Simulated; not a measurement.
Input:

Input:
```yaml
crystal:
  lattice:
    - [3.1840231818, 0.0, 0.0]
    - [0.0, 3.9391145975, 0.0]
    - [0.0, 0.0, 7.257609543]
  atoms:
    - { symbol: O, position: [0.0, 0.0, 0.9167828466] }
    - { symbol: O, position: [0.5, 0.5, 0.0832171534] }
    - { symbol: Cl, position: [0.5, 0.5, 0.6651606231] }
    - { symbol: Cl, position: [0.0, 0.0, 0.3348393769] }
    - { symbol: Ti, position: [0.0, 0.5, 0.9081410813] }
    - { symbol: Ti, position: [0.5, 0.0, 0.0918589187] }
kpoints:
  mp_grid: { grid: [13, 10, 6] }
  band_path:
    path:
      - [[0.0, 0.0, 0.0], [0.5, 0.0, 0.0], [0.5, 0.5, 0.0], [0.0, 0.5, 0.0], [0.0, 0.0, 0.0], [0.0, 0.0, 0.5], [0.5, 0.0, 0.5], [0.5, 0.5, 0.5], [0.0, 0.5, 0.5], [0.0, 0.0, 0.5]]  # Γ-X-S-Y-Γ-Z-U-R-T-Z
      - [[0.5, 0.0, 0.0], [0.5, 0.0, 0.5]]  # X-U
      - [[0.0, 0.5, 0.0], [0.0, 0.5, 0.5]]  # Y-T
      - [[0.5, 0.5, 0.0], [0.5, 0.5, 0.5]]  # S-R
    npoints: 9
basis: { xc_grid: 2 }
hamiltonian:
  xc: lda
  pseudopotentials: { kind: paw }
scf:
  n_extra_bands: 12
  convergence: { dr2_threshold: 0.0000000001 }
  occupations: { method: gaussian, width: 0.05 }
checkpoint: { write: metal.run }
output:
  forces: true
  stress: true
  eigenvalues: true
  cutoff_correction: 700 eV
  dos:
    e_range: [-15.0, 12.0]
    de: 0.05
    nscf_kmesh: { grid: [19, 16, 9] }
    projected: { site_lists: { cell: [Cl, O, Ti] } }
```

Output (shortened):

```
Pseudopotential: O, paw, valence charge 6
Pseudopotential: Cl, paw, valence charge 7
Pseudopotential: Ti, paw, valence charge 12
Functional definition: SPW92
Crystal: 6 atoms, lattice volume = 91.027 Å³
Basis set: ecut = 420 eV, 1791 PW (Γ), exchange–correlation on 48×54×100 points (8 copies of the dense FFT grid, shifted against one another)
Bands: 37, of which v1, the nominal top of the filled ones, is band 25 counted from 1 (24 counted from 0)
Symmetry: 8 space group operations
Space group: Pmmn (ITA 59), of the structure as read, at distance tolerance 4.5e-5 Å
k-points: 168 of 780
SCF iter   1: F=—  HF=-8108.845418 eV  |F-HF|=—  |Δ(HF+E_count)|=         —  Δρ=1.34e-2  dr2=1.55e-1  ethr=1.77e-3  ⟨swp⟩=5.9  Hψ=26985  notcnv=0  defer=211
preconditioner: auto → LDOS
SCF iter   2: F=—  HF=-8108.825920 eV  |F-HF|=—  |Δ(HF+E_count)|=   1.95e-2  Δρ=1.09e-2  dr2=7.78e-2  ethr=3.10e-4  ⟨swp⟩=2.0  Hψ=11861  notcnv=0  defer=571
SCF iter   3: F=—  HF=-8108.804686 eV  |F-HF|=—  |Δ(HF+E_count)|=   2.12e-2  Δρ=1.36e-3  dr2=1.43e-3  ethr=1.56e-4  ⟨swp⟩=2.0  Hψ=9946  notcnv=0  defer=571
SCF iter   4: F=—  HF=-8108.804385 eV  |F-HF|=—  |Δ(HF+E_count)|=   3.01e-4  Δρ=2.09e-4  dr2=4.56e-5  ethr=2.85e-6  ⟨swp⟩=2.0  Hψ=8348  notcnv=0  defer=571
SCF iter   5: F=—  HF=-8108.804370 eV  |F-HF|=—  |Δ(HF+E_count)|=   1.50e-5  Δρ=5.20e-5  dr2=1.88e-6  ethr=9.11e-8  ⟨swp⟩=2.0  Hψ=8167  notcnv=0  defer=571
SCF iter   6: F=—  HF=-8108.804371 eV  |F-HF|=—  |Δ(HF+E_count)|=   6.31e-7  Δρ=1.60e-5  dr2=2.32e-7  ethr=3.77e-9  ⟨swp⟩=2.3  Hψ=8809  notcnv=0  defer=571
SCF iter   7: F=—  HF=-8108.804371 eV  |F-HF|=—  |Δ(HF+E_count)|=   3.14e-9  Δρ=4.19e-6  dr2=8.88e-9  ethr=4.64e-10  ⟨swp⟩=2.1  Hψ=7397  notcnv=0  defer=571
SCF iter   8: F=—  HF=-8108.804371 eV  |F-HF|=—  |Δ(HF+E_count)|=   5.24e-9  Δρ=1.16e-6  dr2=1.02e-9  ethr=1.78e-11  ⟨swp⟩=2.2  Hψ=8642  notcnv=0  defer=571
SCF iter   9: F=-8108.804371 eV  HF=-8108.804371 eV  |F-HF|=3.37e-11  |Δ(HF+E_count)|=  1.96e-10  Δρ=3.30e-7  dr2=7.14e-11  ethr=1.00e-12  ⟨swp⟩=9.3  Hψ=28180  notcnv=0
SCF 1 converged in 9 iterations: F = -8108.804371 eV  dr2 = 7.14e-11
NSCF: frozen V_eff on 112 k-points
NSCF: frozen V_eff on 450 k-points
SCF converged after 9 iterations
Free energy (F): -8108.804371 eV
Harris-Foulkes:  -8108.804371 eV  (|F-HF|=3.37e-11)
Internal energy: -8108.800757 eV  (E = F + TS)
E sigma→0 (E₀):  -8108.802564 eV
Entropy (-TS):   -0.003614 eV (-0.602 meV/atom)
Estimated correction to a cutoff of 700 eV: -0.021499 eV
Fermi energy:    8.700822 eV
--- Per-component energies (eV) ---
  E_band       = -474.046757
  E_kinetic    = 1222.086622
  E_local      = -5103.365481  (includes V_loc(G=0)·N_el)
  E_nonlocal   = 180.996563
  E_hartree    = 2156.882323
  E_xc         = -553.214825
  E_vxc        = -676.676009  (∫ρ·V_xc dr)
  E_paw        = -3541.421867  (= ΣΔE_a)
  E_vpaw       = -410.858973  (= ΣTr[D̂ρ^β])
  E_aug_tail   = 0.005460  (compensation charges beyond the density's cutoff)
  E_ewald      = -2471.996280
  E_core_change = 1.226727  (= ΣΔE_core)
  E_smearing   = -0.003614  (= −TS)
  E_closure    =  0.000000  (closes the sum)
  Σ components = -8108.804371   (vs F -8108.804371, Δ=0.00e0)
  [band-id]    e_kinetic+e_local+e_nonlocal+2·e_hartree+e_vxc+e_vpaw+e_augmentation_tail = -474.047172   (vs E_band -474.046757, Δ=-4.15e-4)
--- Forces (eV/Å), atoms counted from 1 ---
  atom   1  O      0.00000000     0.00000000     0.00003793
  atom   2  O      0.00000000     0.00000000    -0.00003793
  atom   3  Cl     0.00000000     0.00000000     0.00003713
  atom   4  Cl     0.00000000     0.00000000    -0.00003713
  atom   5  Ti     0.00000000     0.00000000    -0.00002013
  atom   6  Ti     0.00000000     0.00000000     0.00002013
  max |Σ_I F_I| component: 0.00e0 eV/Å
--- Stress (GPa, compression-positive) ---
       -0.000817       0.000000       0.000000
        0.000000      -0.000029       0.000000
        0.000000       0.000000       0.001376
  P = ⅓ Tr σ = 0.0002 GPa (0.002 kbar)
--- Band table (eV; the first three rows and the last of 168) ---
  k-point 0: bands = ["-48.8206", "-48.6979", "-25.5586", "-25.5091", "-25.4449", "-25.3673", "-25.2170", "-25.1501", "-11.7183", "-11.1985", "-7.5300", "-7.2339", "1.9133", "2.3289", "2.3339", "2.5032", "3.0119", "3.7696", "3.9056", "4.7764", "5.3172", …
  k-point 1: bands = ["-48.8206", "-48.6979", "-25.5586", "-25.5091", "-25.4449", "-25.3673", "-25.2170", "-25.1501", "-11.7176", "-11.1985", "-7.5598", "-7.2032", "1.8253", "2.3309", "2.4238", "2.5036", "3.0077", "3.8579", "3.8756", "4.8404", "5.3590", …
  k-point 2: bands = ["-48.8206", "-48.6979", "-25.5586", "-25.5090", "-25.4449", "-25.3673", "-25.2170", "-25.1501", "-11.7160", "-11.1985", "-7.6078", "-7.1537", "1.7073", "2.3345", "2.5038", "2.5362", "2.9993", "3.8228", "4.1289", "4.9838", "5.0504", …
  k-point 167: bands = ["-48.7398", "-48.7398", "-25.7851", "-25.7851", "-25.3822", "-25.3822", "-25.2000", "-25.2000", "-10.5999", "-10.5999", "-6.8459", "-6.8459", "0.6042", "0.6042", "2.0321", "2.0321", "2.7915", "2.7915", "3.0167", "3.0167", "4.0844", …
```

Cost: roughly 2.4 core-minutes on shared cores.

The workflow started from an entry of the Crystallography Open Database (COD). Its standing as an ambient phase is unchecked. The cell was relaxed with LDA under the symmetry of its start; of distortions, only those at the zone centre were tested. The run is not spin-polarised. A crystal of weakly bound layers computed without a dispersion correction: the cell and the soft elastic constants depend strongly on that. The measured gap is 2.00 eV (optical gap; temperature not stated; as given in L. Pisani, R. Valentí, B. Montanari et al., Physical Review B (2007), arXiv:0710.1230), which this level misses.

Potentials: the later of the program's two PAW sets.

The program is a plane-wave DFT code.
